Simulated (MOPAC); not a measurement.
# C3H7F (1-fluoropropane) at PM3

We compute a structure relaxation of C3H7F (1-fluoropropane). 

The results are computed with MOPAC 23.2.5.

2 further runs of the same task are left out: 1 that didn't finish, 1 set aside as unsound or not needed.

**The experiment to reproduce.**

CRC Handbook of Chemistry and Physics quotes, for the gas at 298.15 K: heat of formation -68.3 kcal/mol.

The runs below are set against these values where they give the same quantity.

**1. The molecule**

The species is C3H7F (11 atoms), meant as a singlet with charge 0. SMILES: `CCCF`. All atoms were displaced at random from a relaxed shape. The run starts from this shape.

Bond lengths: C1–C2 1.502 Å, C2–C3 1.526 Å, C3–F4 1.397 Å, C1–H5 1.119 Å, C1–H6 1.096 Å, C1–H7 1.088 Å, C2–H8 1.116 Å, C2–H9 1.093 Å, C3–H10 1.085 Å, C3–H11 1.073 Å. Some angles: C1–C2–C3 112.8°, C2–C3–F4 109.2°, C1–C2–H8 110.6°, C1–C2–H9 110.6°, C3–C2–H8 107.9°, C3–C2–H9 107.1°, C2–C1–H5 109.4°, C2–C1–H6 110.7°, C2–C1–H7 111.3°, C2–C3–H10 112.2°.

**2. A structure relaxation at PM3**

File run.mop:

```
PM3 DISP GRADIENTS BONDS EF GNORM=0.01 CYCLES=300 AUX(PRECISION=6) T=10M THREADS=1
PM3 optimise
CCCF
C     -0.267002     1.243870    -0.133925
C      0.477251    -0.030121    -0.413666
C      0.028030    -1.183977     0.477721
F     -1.292690    -1.517717     0.167525
H     -1.361814     1.079032    -0.296989
H      0.049514     2.036939    -0.820928
H     -0.113309     1.575516     0.891336
H      0.335814    -0.341331    -1.476213
H      1.549180     0.106215    -0.248465
H      0.005702    -0.907370     1.526575
H      0.598515    -2.079494     0.326473
```

Launch:

```console
mopac run.mop
```

run.out:

```text
MOPAC v23.2.5
PM3 CALCULATION RESULTS
[...]
 *  GNORM      - EXIT WHEN GRADIENT NORM DROPS BELOW 0.010
[...]
           Empirical Formula: C3 H7 F  =    11 atoms
      MOLECULAR POINT GROUP   :   C1
[...]
 CYCLE:     1 TIME:   0.008 TIME LEFT: 10.00M  GRAD.:    85.296 HEAT: -63.41979
[...]
 CYCLE:    54 TIME:   0.000 TIME LEFT: 10.00M  GRAD.:     0.018 HEAT: -65.47291
[...]
     SCF FIELD WAS ACHIEVED
[...]
                              SUM =        -65.47291 KCAL/MOL = FINAL HEAT OF FORMATION
          TOTAL ENERGY            =       -904.42546 EV
          ELECTRONIC ENERGY       =      -2648.81999 EV
          CORE-CORE REPULSION     =       1744.39453 EV
          COSMO AREA              =        103.16 SQUARE ANGSTROMS
          COSMO VOLUME            =         87.49 CUBIC ANGSTROMS
          GRADIENT NORM           =          0.01804          =       0.00544 PER ATOM
          IONIZATION POTENTIAL    =         12.032067 EV
          HOMO LUMO ENERGIES (EV) =        -12.032  2.837
          NO. OF FILLED LEVELS    =         13
          MOLECULAR WEIGHT        =         62.0867         POINT GROUP:  C1
[...]
                             CARTESIAN COORDINATES
   1    C       -0.271175186     1.247164521    -0.143935747
   2    C        0.477792761    -0.034486171    -0.423101619
   3    C       -0.003572123    -1.182180320     0.465255158
   4    F       -1.286839189    -1.540008340     0.193103397
   5    H       -1.348371547     1.130806051    -0.322306813
   6    H        0.083151603     2.062399834    -0.787370583
   7    H       -0.145257446     1.571283841     0.897766141
   8    H        0.372717276    -0.312059438    -1.489993056
   9    H        1.561636451     0.107999313    -0.250080383
  10    H        0.026893834    -0.909662646     1.533604370
  11    H        0.609058981    -2.086986191     0.319281657
           Empirical Formula: C3 H7 F  =    11 atoms
[...]
              NET ATOMIC CHARGES AND DIPOLE CONTRIBUTIONS
  ATOM NO.   TYPE          CHARGE      No. of ELECS.   s-Pop       p-Pop
    1          C          -0.111804        4.1118     1.13708     2.97472
    2          C          -0.126557        4.1266     1.16360     2.96296
    3          C           0.055287        3.9447     1.15512     2.78959
    4          F          -0.154009        7.1540     1.77983     5.37418
    5          H           0.049207        0.9508     0.95079
    6          H           0.041170        0.9588     0.95883
    7          H           0.039599        0.9604     0.96040
    8          H           0.062461        0.9375     0.93754
    9          H           0.058150        0.9419     0.94185
   10          H           0.044750        0.9553     0.95525
   11          H           0.041747        0.9583     0.95825
 DIPOLE           X         Y         Z       TOTAL
 POINT-CHG.     1.152     0.473     0.131     1.252
 HYBRID         0.276     0.062     0.069     0.292
 SUM            1.428     0.535     0.200     1.539
[...]
 * JOB ENDED NORMALLY *
[...]
```

Run time: 0.14 s. Hardware: 1 thread of AMD EPYC 9R45 (Zen 5), shared host.

Step by step:

| step | energy from the first frame kept (eV) | largest force (eV/Å) |
| --- | --- | --- |
| 0 | 0.0000 | 2.7717 |
| 3 | -0.0754 | 0.6357 |
| 6 | -0.0853 | 0.2558 |
| 9 | -0.0876 | 0.1541 |
| 12 | -0.0884 | 0.0826 |
| 15 | -0.0887 | 0.0163 |
| 18 | -0.0888 | 0.0086 |
| 21 | -0.0888 | 0.0079 |
| 24 | -0.0889 | 0.0056 |
| 27 | -0.0889 | 0.0074 |
| 30 | -0.0890 | 0.0076 |
| 33 | -0.0890 | 0.0023 |
| 36 | -0.0890 | 0.0024 |
| 39 | -0.0890 | 0.0063 |
| 42 | -0.0890 | 0.0024 |
| 45 | -0.0890 | 0.0007 |
| 48 | -0.0890 | 0.0005 |
| 51 | -0.0890 | 0.0005 |
| 53 | -0.0890 | 0.0005 |

After the run. Bond lengths: C1–C2 1.510 Å, C2–C3 1.529 Å, C3–F4 1.360 Å, C1–H5 1.098 Å, C1–H6 1.097 Å, C1–H7 1.098 Å, C2–H8 1.107 Å, C2–H9 1.107 Å, C3–H10 1.103 Å, C3–H11 1.102 Å. Some angles: C1–C2–C3 111.9°, C2–C3–F4 112.2°, C1–C2–H8 110.1°, C1–C2–H9 110.3°, C3–C2–H8 110.0°, C3–C2–H9 108.3°, C2–C1–H5 111.5°, C2–C1–H6 111.2°, C2–C1–H7 111.6°, C2–C3–H10 111.6°.

**3. Summary of results**

At PM3:

```
               quantity           value
total energy at the end    -33.23702 Eh
          dipole moment          1.54 D
            HOMO energy       -12.03 eV
            LUMO energy         2.84 eV
          HOMO–LUMO gap        14.87 eV
      heat of formation  -65.5 kcal/mol
```

**Reading.** At the final geometry: Bond lengths: C1–C2 1.510 Å, C2–C3 1.529 Å, C3–F4 1.360 Å, C1–H5 1.098 Å, C1–H6 1.097 Å, C1–H7 1.098 Å, C2–H8 1.107 Å, C2–H9 1.107 Å, C3–H10 1.103 Å, C3–H11 1.102 Å. Some angles: C1–C2–C3 111.9°, C2–C3–F4 112.2°, C1–C2–H8 110.1°, C1–C2–H9 110.3°, C3–C2–H8 110.0°, C3–C2–H9 108.3°, C2–C1–H5 111.5°, C2–C1–H6 111.2°, C2–C1–H7 111.6°, C2–C3–H10 111.6°. The optimisation took 53 steps and changed the energy by -0.089 eV. The measured heat of formation at 298 K is -68.3 kcal/mol (CRC Handbook of Chemistry and Physics); the method is off by +2.9 kcal/mol.
